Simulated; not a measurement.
# The cluster SnO₂− (doublet): one molecule under many settings

How do the results and run time of the cluster SnO₂− (doublet) respond when the settings are drawn wide?

Program: an electronic-structure code, Gaussian basis. Level of theory: the settings change from run to run. These are calculated values, not measurements.

## (1) The geometry

An earlier r2SCAN-D4 in a triple-zeta def2 set relaxation fixed the geometry. Sn takes a core potential in def2 sets; no spin-orbit term is included.

3 atoms, charge -1, spin multiplicity 2.

Atoms are counted from 1 here; the program's logs count them from 0.

Bond lengths: Sn1–O2 1.901 Å, Sn1–O3 1.901 Å. Angles: O2–Sn1–O3 126.4°.

Geometry (Å):

```csv
atom,x (Å),y (Å),z (Å)
Sn1,-0.3943,0.4131,-0.0086
O2,1.4215,0.9641,0.1112
O3,-1.0273,-1.3773,-0.1026
```

## (2) wPBEh/def2-mTZVPP

Set apart from the defaults: the search for lower states set to full.

in.yaml reads:

```yaml
crystal:
  periodic: [false, false, false]
  atoms:
    - {symbol: Sn, position_ang: [-0.394272, 0.413146, -0.008631]}
    - {symbol: O, position_ang: [1.421549, 0.964137, 0.111224]}
    - {symbol: O, position_ang: [-1.027278, -1.377283, -0.102593]}
basis:
  gaussian: {orbitals: def2-mTZVPP}
total_charge: -1
magnetization: {spin_polarized: true, initial_magnetization: 1}
hamiltonian: {xc: {name: wPBEh}}
scf: {lower_state_search: full}
output: {forces: true}
```

The run is started by

```
$ dft run in.yaml --threads 4 --pin off --events-out ev --progress --plain --max-ram 3916MiB
```

Output:

```text
Functional definition: wPBEh
  name "wPBEh"
  cite "Heyd, Scuseria & Ernzerhof, J. Chem. Phys. 118, 8207 (2003) doi:10.1063/1.1564060"
  cite "Krukau, Vydrov, Izmaylov & Scuseria, J. Chem. Phys. 125, 224106 (2006) doi:10.1063/1.2404663"
  cite "Heyd & Scuseria, J. Chem. Phys. 120, 7274 (2004) doi:10.1063/1.1668634"
  cite "Ernzerhof & Perdew, J. Chem. Phys. 109, 3313 (1998) doi:10.1063/1.476928"
  cite "Perdew, Burke & Ernzerhof, Phys. Rev. Lett. 77, 3865 (1996) doi:10.1103/PhysRevLett.77.3865"
  parent pbe
  parameter a = 0.25
  parameter omega = 0.11/bohr
  exchange = wpbe_x - a*pbe_x_sr(omega) + a*exact_x_sr(omega)
  correlation = pbe_c
730 factors; their error is unknown
63 factors; integrals over basis functions are off by at most 4.8e-7 eV
mean field evaluation 1: about -9920.7064 eV, gradient 2.2e1 eV
mean field evaluation 2: about -9900.9553 eV, gradient 7.1e1 eV
mean field evaluation 4: about -9922.8852 eV, gradient 1.9e0 eV
mean field evaluation 8: about -9922.9874 eV, gradient 3.4e-2 eV
mean field evaluation 16: about -9922.9875 eV, gradient 3.8e-5 eV
mean field evaluation 32: about -9919.1187 eV, gradient 9.6e0 eV
mean field evaluation 64: about -9881.9608 eV, gradient 1.0e2 eV
mean field evaluation 96: about -9922.9875 eV, gradient 1.8e-4 eV
mean field evaluation 128: about -9922.9003 eV, gradient 2.6e-1 eV
mean field evaluation 160: about -9922.9875 eV, gradient 1.3e-3 eV
mean field evaluation 192: about -9901.1183 eV, gradient 6.9e1 eV
mean field evaluation 224: about -9922.8961 eV, gradient 6.8e-1 eV
mean field -9922.98747488 eV, -364.6630636593 hartree, gradient 3.8e-5 eV, S^2 0.766335; 11 other end points of the search recorded, 0 dependent functions left out
the calculation of the forces begins
reference -9922.98751580 eV, -364.6630651632 hartree; 20, 19 occupied and 64, 65 virtual orbitals, 730 factors
Total energy: -9922.98751580 eV, -364.6630651632 hartree
Atom 0 at    -0.394272     0.413146    -0.008631 Å, force    -0.164392     0.172262    -0.003599 eV/Å
Atom 1 at     1.421549     0.964137     0.111224 Å, force     0.290612     0.113144     0.019997 eV/Å
Atom 2 at    -1.027278    -1.377283    -0.102593 Å, force    -0.126220    -0.285406    -0.016398 eV/Å
Dipole moment:    -0.432559     0.453266    -0.009469 e Å
```

It took 4.9 s on 4 threads of Intel Xeon Platinum 8375C at 2.90GHz, shared host.

Largest force 0.313 eV/Å, ⟨S²⟩ 0.766.

## (3) BLYP/def2-SVP

Options: charge 0, multiplicity 1, D3(BJ) dispersion.

in.yaml reads:

```yaml
crystal:
  periodic: [false, false, false]
  atoms:
    - {symbol: Sn, position_ang: [-0.394272, 0.413146, -0.008631]}
    - {symbol: O, position_ang: [1.421549, 0.964137, 0.111224]}
    - {symbol: O, position_ang: [-1.027278, -1.377283, -0.102593]}
basis:
  gaussian: {orbitals: def2-SVP}
hamiltonian: {xc: {name: BLYP}, dispersion: d3bj}
scf: {omitted_lower_state_checks: [starts]}
output: {forces: true}
```

Same command.

Output:

```text
Functional definition: BLYP
  name "BLYP"
  cite "Becke, Phys. Rev. A 38, 3098 (1988) doi:10.1103/PhysRevA.38.3098"
  cite "Lee, Yang & Parr, Phys. Rev. B 37, 785 (1988) doi:10.1103/PhysRevB.37.785"
  parameter beta = 0.0042
  parameter a = 0.04918
  parameter b = 0.132
  parameter c = 0.2533
  parameter d = 0.349
  exchange = b88_x(beta = beta)
  correlation = lyp_c(a = a, b = b, c = c, d = d)
these checks for a lower state are left out or cut short: starts
577 factors; their error is unknown
mean field evaluation 1: about -9894.5890 eV, gradient 9.9e1 eV
mean field evaluation 2: about -9608.2095 eV, gradient 2.6e2 eV
mean field evaluation 4: about -9915.0330 eV, gradient 2.6e1 eV
mean field evaluation 8: about -9917.4745 eV, gradient 8.7e-1 eV
mean field evaluation 16: about -9917.4696 eV, gradient 2.0e-4 eV
mean field -9917.46962529 eV, -364.4602864271 hartree, gradient 1.5e-5 eV, S^2 0.000000; 0 other end points of the search recorded, 0 dependent functions left out
the calculation of the forces begins
reference -9917.46987234 eV, -364.4602955060 hartree; 19, 19 occupied and 35, 35 virtual orbitals, 577 factors
Total energy: -9917.57030540 eV, -364.4639863528 hartree
Atom 0 at    -0.394272     0.413146    -0.008631 Å, force     1.061570    -1.112389     0.023239 eV/Å
Atom 1 at     1.421549     0.964137     0.111224 Å, force    -0.469332     0.614952    -0.006254 eV/Å
Atom 2 at    -1.027278    -1.377283    -0.102593 Å, force    -0.592238     0.497437    -0.016985 eV/Å
Dipole moment:    -0.421163     0.441325    -0.009220 e Å
Checks for a lower state left out: starts
```

Wall time 0.3 s (4 threads of Intel Xeon Platinum 8375C at 2.90GHz, shared host).

Largest force 1.538 eV/Å, dipole 2.93 D.

## (4) B3LYP/x2c-TZVPPall

This run has restricted open-shell orbitals, atoms shaken by 0.08 Å.

in.yaml reads:

```yaml
crystal:
  periodic: [false, false, false]
  atoms:
    - {symbol: Sn, position_ang: [-0.365115, 0.227907, 0.008417]}
    - {symbol: O, position_ang: [1.321964, 0.955489, 0.040563]}
    - {symbol: O, position_ang: [-1.004483, -1.376233, -0.043250]}
basis:
  gaussian: {orbitals: x2c-TZVPPall}
total_charge: -1
magnetization: {spin_polarized: false, initial_magnetization: 1}
hamiltonian: {xc: {name: B3LYP}}
scf: {omitted_lower_state_checks: [starts]}
output: {forces: true}
```

The command is unchanged.

Output:

```text
Functional definition: B3LYP
  name "B3LYP"
  cite "Stephens, Devlin, Chabalowski & Frisch, J. Phys. Chem. 98, 11623 (1994) doi:10.1021/j100096a001"
  cite "Becke, Phys. Rev. A 38, 3098 (1988) doi:10.1103/PhysRevA.38.3098"
  cite "Lee, Yang & Parr, Phys. Rev. B 37, 785 (1988) doi:10.1103/PhysRevB.37.785"
  cite "Vosko, Wilk & Nusair, Can. J. Phys. 58, 1200 (1980) doi:10.1139/p80-159"
  parameter a0 = 0.2
  parameter ax = 0.72
  parameter ac = 0.81
  exchange = (1 - a0 - ax)*slater_x + ax*b88_x + a0*exact_x
  correlation = (1 - ac)*vwn_rpa_c + ac*lyp_c
these checks for a lower state are left out or cut short: starts
943 factors; their error is unknown
mean field evaluation 1: about -172171.8538 eV, gradient 3.7e1 eV
mean field evaluation 2: about -172150.6006 eV, gradient 1.1e2 eV
mean field evaluation 4: about -172174.4861 eV, gradient 1.2e1 eV
mean field evaluation 8: about -172174.7826 eV, gradient 1.6e-1 eV
mean field evaluation 16: about -172175.1257 eV, gradient 7.5e-4 eV
mean field -172175.12570239 eV, -6327.3191650710 hartree, gradient 2.8e-5 eV, S^2 0.750000; 0 other end points of the search recorded, 0 dependent functions left out
the calculation of the forces begins
reference -172175.12588138 eV, -6327.3191716487 hartree; 34, 33 occupied and 88, 89 virtual orbitals, 943 factors
Total energy: -172175.12588138 eV, -6327.3191716487 hartree
Relativity: scalar
Atom 0 at    -0.365115     0.227907     0.008417 Å, force     0.265548     6.155879     0.184628 eV/Å
Atom 1 at     1.321964     0.955489     0.040563 Å, force     2.203909     0.700213     0.034555 eV/Å
Atom 2 at    -1.004483    -1.376233    -0.043250 Å, force    -2.469457    -6.856092    -0.219183 eV/Å
Dipole moment:    -0.388462     0.234713     0.004554 e Å
Checks for a lower state left out: starts
```

Run time: 1.6 s. Hardware: 4 threads of Intel Xeon Platinum 8375C at 2.90GHz, shared host.

Largest force 7.291 eV/Å.

## (5) HF/def2-mTZVP

This run has charge 0, multiplicity 1.

in.yaml reads:

```yaml
crystal:
  periodic: [false, false, false]
  atoms:
    - {symbol: Sn, position_ang: [-0.394272, 0.413146, -0.008631]}
    - {symbol: O, position_ang: [1.421549, 0.964137, 0.111224]}
    - {symbol: O, position_ang: [-1.027278, -1.377283, -0.102593]}
basis:
  gaussian: {orbitals: def2-mTZVP}
hamiltonian: {xc: {name: HF}}
scf: {omitted_lower_state_checks: [starts]}
output: {forces: true}
```

Same command.

Output:

```text
Functional definition: HF
  name "HF"
  cite "Fock, Z. Phys. 61, 126 (1930) doi:10.1007/BF01340294"
  parent pbe
  exchange = exact_x
  correlation = 0
these checks for a lower state are left out or cut short: starts
850 factors; integrals over basis functions are off by at most 2.3e-4 eV
mean field evaluation 1: about -9867.1983 eV, gradient 6.4e1 eV
mean field evaluation 2: about -9867.2439 eV, gradient 6.4e1 eV
mean field evaluation 4: about -9876.3842 eV, gradient 3.8e0 eV
mean field evaluation 8: about -9876.5482 eV, gradient 8.3e-1 eV
mean field evaluation 16: about -9876.5634 eV, gradient 2.0e-5 eV
mean field -9876.56337389 eV, -362.9570094152 hartree, gradient 2.0e-5 eV, S^2 0.000000; 0 other end points of the search recorded, 0 dependent functions left out
the calculation of the forces begins
reference -9876.56337389 eV, -362.9570094152 hartree; 19, 19 occupied and 65, 65 virtual orbitals, 850 factors
Total energy: -9876.56337389 eV, -362.9570094152 hartree
Atom 0 at    -0.394272     0.413146    -0.008631 Å, force     2.565485    -2.688299     0.056161 eV/Å
Atom 1 at     1.421549     0.964137     0.111224 Å, force    -2.404473     0.271619    -0.126023 eV/Å
Atom 2 at    -1.027278    -1.377283    -0.102593 Å, force    -0.161012     2.416680     0.069862 eV/Å
Dipole moment:    -0.669460     0.701508    -0.014655 e Å
Checks for a lower state left out: starts
```

Run time: 0.55 s. Hardware: 4 threads of Intel Xeon Platinum 8375C at 2.90GHz, shared host.

Largest force 3.716 eV/Å, dipole 4.66 D.

## (6) The runs in one table

```csv
level,charge,multiplicity,geometry,functions,energy (eV),time
wPBEh/def2-mTZVPP,-1,2,relaxed,84,-9922.988,4.9 s
BLYP/def2-SVP,0,1,relaxed,54,-9917.570,0.3 s
B3LYP/x2c-TZVPPall,-1,2,shaken,122,-172175.126,1.6 s
HF/def2-mTZVP,0,1,relaxed,84,-9876.563,0.55 s
```

## (7) Results

| quantity | value |
| --- | --- |
| runs | 4 |
| quickest | BLYP/def2-SVP, 0.3 s |
| slowest | wPBEh/def2-mTZVPP, 4.9 s |

**Reading.** The runs differ in state or geometry as well as level, so their energies can't be set against each other. Run time spans a factor of 16, from BLYP/def2-SVP to wPBEh/def2-mTZVPP. The jobs differ in tasks and options as well as level. At the r2SCAN-D4/def2-TZVPD geometry and in the same state, the sound runs without point charges leave forces up to 0.31 eV/Å (wPBEh/def2-mTZVPP), against 7.3 eV/Å where the atoms were moved.
